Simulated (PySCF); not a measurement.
PySCF input (M06-2X/def2-TZVPD):

```python
from pyscf import gto, scf, dft

mol = gto.M(
    atom='''
    C    -0.00541272    0.00514807    0.86088345
    C    -0.00020344   -0.64634739   -0.49579893
    C     0.00648613    0.64037189   -0.50345144
    H     0.90225350    0.00400638    1.46236727
    H    -0.92057007    0.01341463    1.45085018
    H    -0.00162276   -1.57792247   -1.03216063
    H     0.01471952    1.56546606   -1.05085530
    ''',
    basis='def2-tzvpd',
    charge=1,
    spin=1,
    verbose=4,
)

mf = dft.UKS(mol, xc='m062x').density_fit(auxbasis='def2-universal-jkfit')
mf.grids.level = 4
mf.conv_tol = 1e-9
mf.max_cycle = 100
mf.max_memory = 1500
mf.kernel()
if not mf.converged:
    mf = mf.newton()
    mf.kernel(mf.make_rdm1())
for _ in range(2):
    mo, _, stable, _ = mf.stability(return_status=True)
    if stable:
        break
    mf.kernel(mf.make_rdm1(mo, mf.mo_occ))
mf.analyze()
```

Output:

```
PySCF version 2.14.0

[INPUT] verbose = 4
[INPUT] num. atoms = 7
[INPUT] num. electrons = 21
[INPUT] charge = 1
[INPUT] spin (= nelec alpha-beta = 2S) = 1
[INPUT] symmetry False subgroup None
[INPUT] Mole.unit = angstrom
[INPUT] Symbol           X                Y                Z      unit          X                Y                Z       unit  Magmom
[INPUT]  1 C     -0.005412720000   0.005148070000   0.860883450000 AA   -0.010228558389   0.009728442370   1.626833945671 Bohr   0.0
[INPUT]  2 C     -0.000203440000  -0.646347390000  -0.495798930000 AA   -0.000384445883  -1.221419548427  -0.936924190552 Bohr   0.0
[INPUT]  3 C      0.006486130000   0.640371890000  -0.503451440000 AA    0.012257009308   1.210127489970  -0.951385338618 Bohr   0.0
[INPUT]  4 H      0.902253500000   0.004006380000   1.462367270000 AA    1.705012009930   0.007570960951   2.763473633828 Bohr   0.0
[INPUT]  5 H     -0.920570070000   0.013414630000   1.450850180000 AA   -1.739625310772   0.025349976762   2.741709487976 Bohr   0.0
[INPUT]  6 H     -0.001622760000  -1.577922470000  -1.032160630000 AA   -0.003066571966  -2.981841314097  -1.950500907259 Bohr   0.0
[INPUT]  7 H      0.014719520000   1.565466060000  -1.050855300000 AA    0.027815861485   2.958302110702  -1.985828713548 Bohr   0.0

nuclear repulsion = 64.0011577398454
number of shells = 59
number of NR pGTOs = 200
number of NR cGTOs = 147
basis = def2-tzvpd
ecp = {}

******** <class 'pyscf.df.df_jk.DFUKS'> ********
method = DFUKS
initial guess = minao
damping factor = 0
level_shift factor = 0
DIIS = <class 'pyscf.scf.diis.CDIIS'>
diis_start_cycle = 1
diis_space = 8
diis_damp = 0
SCF conv_tol = 1e-09
SCF conv_tol_grad = None
SCF max_cycles = 100
direct_scf = False
number electrons alpha = 11  beta = 10
XC library pyscf.dft.libxc version 7.1.2
    S. Lehtola, C. Steigemann, M. J. T. Oliveira, and M. A. L. Marques,  SoftwareX 7, 1–5 (2018)
XC functionals = m062x
    Y. Zhao and D. G. Truhlar,  Theor. Chem. Acc. 120, 215 (2008)
    Y. Zhao and D. G. Truhlar,  Theor. Chem. Acc. 120, 215 (2008)
radial grids:
    Treutler-Ahlrichs [JCP 102, 346 (1995); DOI:10.1063/1.469408] (M4) radial grids

becke partition: Becke, JCP 88, 2547 (1988); DOI:10.1063/1.454033
pruning grids: <function nwchem_prune>
grids dens level: 4
symmetrized grids: False
atomic radii adjust function: <function treutler_atomic_radii_adjust>
small_rho_cutoff = 0
Set gradient conv threshold to 3.16228e-05
tot grids = 148656
******** <class 'pyscf.df.df.DF'> ********
auxbasis = def2-universal-jkfit
init E= -117.149378235214
  alpha nocc = 11  HOMO = -0.281654603466716  LUMO = -0.0382015526290829
  beta  nocc = 10  HOMO = -0.328132394280605  LUMO = -0.28165460346672
[...]
  beta  nocc = 10  HOMO = -0.630199432308423  LUMO = -0.407773228486192
  HOMO = -0.626381797268  LUMO = -0.407773228486  gap/eV = 5.94864
Extra cycle  E= -116.246949513524  delta_E= -2.75e-11  |g|= 2.36e-06  |ddm|= 1.55e-05
converged SCF energy = -116.246949513524  <S^2> = 0.75367934  2S+1 = 2.003676
uhf_internal: lowest eigs of H = [0.07963472 0.20835394 0.35251167]
<class 'pyscf.df.df_jk.DFUKS'> wavefunction is stable in the internal stability analysis
**** SCF Summaries ****
Total Energy =                        -116.246949513523887
Nuclear Repulsion Energy =              64.001157739845425
One-electron Energy =                 -275.510397270833039
Two-electron Energy =                   95.262290017463712
Two-electron Coulomb Energy =          112.632002386138552
DFT Exchange-Correlation Energy =      -17.369712368674840
HOMO-LUMO gap [eV] =                     5.948642152391876
**** MO energy ****
                             alpha | beta                alpha | beta
MO #1   energy= -10.8792615473125  | -10.8771817108371  occ= 1 | 1
MO #2   energy= -10.8776307361006  | -10.8757165463297  occ= 1 | 1
MO #3   energy= -10.8250348922313  | -10.8253828321003  occ= 1 | 1
MO #4   energy= -1.29106472770322  | -1.26692161434872  occ= 1 | 1
MO #5   energy= -0.980007222391922 | -0.956342318695352 occ= 1 | 1
MO #6   energy= -0.929935122826475 | -0.916072892987003 occ= 1 | 1
MO #7   energy= -0.862356584459871 | -0.852145269670519 occ= 1 | 1
MO #8   energy= -0.805139115403403 | -0.757056419675976 occ= 1 | 1
MO #9   energy= -0.715743487201742 | -0.699987878650905 occ= 1 | 1
MO #10  energy= -0.634039263167127 | -0.630199432308423 occ= 1 | 1
MO #11  energy= -0.626381797267647 | -0.407773228486192 occ= 1 | 0
MO #12  energy= -0.250389255635938 | -0.200337800323496 occ= 0 | 0
MO #13  energy= -0.140750868852171 | -0.144044065265655 occ= 0 | 0
MO #14  energy= -0.129408389950469 | -0.127082055515196 occ= 0 | 0
MO #15  energy= -0.127572984566633 | -0.125496227323525 occ= 0 | 0
MO #16  energy= -0.084663614027851 | -0.087544834142195 occ= 0 | 0
MO #17  energy= -0.0782068149298327 | -0.0828890135467619 occ= 0 | 0
MO #18  energy= -0.0773383744688078 | -0.0727331830706328 occ= 0 | 0
MO #19  energy= -0.0435907786748916 | -0.0441021285490767 occ= 0 | 0
MO #20  energy= -0.0435714256221653 | -0.0434312490118878 occ= 0 | 0
MO #21  energy= -0.0253291505367568 | -0.0234493512444247 occ= 0 | 0
MO #22  energy= -0.0179800582058131 | -0.0228419877080835 occ= 0 | 0
MO #23  energy= 0.00549091560252412 | 0.0132368367572956 occ= 0 | 0
MO #24  energy= 0.00726928147062402 | 0.0148533234276174 occ= 0 | 0
MO #25  energy= 0.0228284310343194 | 0.0234621071654734 occ= 0 | 0
MO #26  energy= 0.0292865383613115 | 0.0297891580074263 occ= 0 | 0
MO #27  energy= 0.0505501107823617 | 0.0477111816834431 occ= 0 | 0
MO #28  energy= 0.0608820282151051 | 0.054414174177893  occ= 0 | 0
MO #29  energy= 0.0771197564424226 | 0.0705046052121166 occ= 0 | 0
MO #30  energy= 0.0795928650172837 | 0.0768497002036076 occ= 0 | 0
MO #31  energy= 0.0812282512245453 | 0.0824045164512628 occ= 0 | 0
MO #32  energy= 0.0955776509460356 | 0.0964707250785691 occ= 0 | 0
MO #33  energy= 0.101595558393733  | 0.107675420581913  occ= 0 | 0
MO #34  energy= 0.126830156482687  | 0.136989407668781  occ= 0 | 0
MO #35  energy= 0.142172672974954  | 0.142190167942593  occ= 0 | 0
MO #36  energy= 0.143288760251603  | 0.148316376928815  occ= 0 | 0
MO #37  energy= 0.151577883591343  | 0.150519161139967  occ= 0 | 0
MO #38  energy= 0.179889751600151  | 0.183206454796839  occ= 0 | 0
MO #39  energy= 0.188901049932737  | 0.183848672349867  occ= 0 | 0
MO #40  energy= 0.192894069303566  | 0.190127611100028  occ= 0 | 0
MO #41  energy= 0.210751775830039  | 0.203322492111859  occ= 0 | 0
MO #42  energy= 0.226174188216277  | 0.215658388608774  occ= 0 | 0
MO #43  energy= 0.226717401133283  | 0.223172428028119  occ= 0 | 0
MO #44  energy= 0.227911220940101  | 0.223995335266262  occ= 0 | 0
MO #45  energy= 0.227954798127931  | 0.227343114753074  occ= 0 | 0
MO #46  energy= 0.241840303175624  | 0.23265619559546   occ= 0 | 0
MO #47  energy= 0.274986480792909  | 0.276886277861559  occ= 0 | 0
MO #48  energy= 0.279581014955041  | 0.283993600260278  occ= 0 | 0
MO #49  energy= 0.323739322495596  | 0.313935358710624  occ= 0 | 0
MO #50  energy= 0.330571397226374  | 0.320048580455958  occ= 0 | 0
MO #51  energy= 0.331385342463493  | 0.328245491041435  occ= 0 | 0
MO #52  energy= 0.336380409288035  | 0.335170814020531  occ= 0 | 0
MO #53  energy= 0.345472171901585  | 0.343869662723598  occ= 0 | 0
MO #54  energy= 0.374610251200039  | 0.367800666414016  occ= 0 | 0
MO #55  energy= 0.402282316174844  | 0.397055733443401  occ= 0 | 0
MO #56  energy= 0.41606544171832   | 0.410575110331699  occ= 0 | 0
MO #57  energy= 0.422020964202237  | 0.423575908714659  occ= 0 | 0
MO #58  energy= 0.442215822238073  | 0.440457199838906  occ= 0 | 0
MO #59  energy= 0.506882312230492  | 0.499813845205252  occ= 0 | 0
MO #60  energy= 0.510851218074514  | 0.503564054378386  occ= 0 | 0
MO #61  energy= 0.519298467091585  | 0.512126909863461  occ= 0 | 0
MO #62  energy= 0.523137289683819  | 0.526022856570285  occ= 0 | 0
MO #63  energy= 0.543201090802654  | 0.534735106396675  occ= 0 | 0
MO #64  energy= 0.554657335606833  | 0.551553840637826  occ= 0 | 0
MO #65  energy= 0.611989025205137  | 0.625117471661742  occ= 0 | 0
MO #66  energy= 0.631668982104684  | 0.64256286866704   occ= 0 | 0
MO #67  energy= 0.692763393944659  | 0.696951591885814  occ= 0 | 0
MO #68  energy= 0.729233789115398  | 0.725984169925184  occ= 0 | 0
MO #69  energy= 0.780262184406947  | 0.780018801517592  occ= 0 | 0
MO #70  energy= 0.848077399992881  | 0.858189679591219  occ= 0 | 0
MO #71  energy= 0.879408334422321  | 0.879659170297029  occ= 0 | 0
MO #72  energy= 0.89810544613003   | 0.9016122641472    occ= 0 | 0
MO #73  energy= 0.910506387927996  | 0.912357763893092  occ= 0 | 0
MO #74  energy= 0.948788759595916  | 0.945435309642163  occ= 0 | 0
MO #75  energy= 0.954960121602032  | 0.952998353185726  occ= 0 | 0
MO #76  energy= 0.996439297363935  | 0.996046377717065  occ= 0 | 0
MO #77  energy= 1.05088290828808   | 1.04944750827978   occ= 0 | 0
MO #78  energy= 1.0969144291614    | 1.09388662404092   occ= 0 | 0
MO #79  energy= 1.15060254416235   | 1.14910822235798   occ= 0 | 0
MO #80  energy= 1.26972743353553   | 1.27238475453861   occ= 0 | 0
MO #81  energy= 1.36633841814139   | 1.38400218821051   occ= 0 | 0
MO #82  energy= 1.50735240362244   | 1.50603924025566   occ= 0 | 0
MO #83  energy= 1.54084872403209   | 1.55709273915538   occ= 0 | 0
MO #84  energy= 1.5566452213082    | 1.56427911384068   occ= 0 | 0
MO #85  energy= 1.58698283492279   | 1.59312698748389   occ= 0 | 0
MO #86  energy= 1.60208745985293   | 1.59480932123301   occ= 0 | 0
MO #87  energy= 1.62871866522219   | 1.63058339385745   occ= 0 | 0
MO #88  energy= 1.6440833544064    | 1.63898264937794   occ= 0 | 0
MO #89  energy= 1.6671754164737    | 1.67796139363127   occ= 0 | 0
MO #90  energy= 1.69862263517183   | 1.6959661901048    occ= 0 | 0
MO #91  energy= 1.78111519578753   | 1.79129896189334   occ= 0 | 0
MO #92  energy= 1.82498340631516   | 1.8284935932083    occ= 0 | 0
MO #93  energy= 1.83142616193887   | 1.84354384459341   occ= 0 | 0
MO #94  energy= 1.85104544223235   | 1.84970793987844   occ= 0 | 0
MO #95  energy= 1.9159899747638    | 1.92389068349308   occ= 0 | 0
MO #96  energy= 1.95272328984494   | 1.96200652097934   occ= 0 | 0
MO #97  energy= 2.03296054281058   | 2.04552549300024   occ= 0 | 0
MO #98  energy= 2.09124810030304   | 2.09400841213603   occ= 0 | 0
MO #99  energy= 2.10556328132376   | 2.11560623110929   occ= 0 | 0
MO #100 energy= 2.16338788623415   | 2.17835600476884   occ= 0 | 0
MO #101 energy= 2.28011256831787   | 2.28698771631121   occ= 0 | 0
MO #102 energy= 2.28174591058088   | 2.29872544371255   occ= 0 | 0
MO #103 energy= 2.37492030543121   | 2.39999313809532   occ= 0 | 0
MO #104 energy= 2.38814385263068   | 2.40889993799785   occ= 0 | 0
```
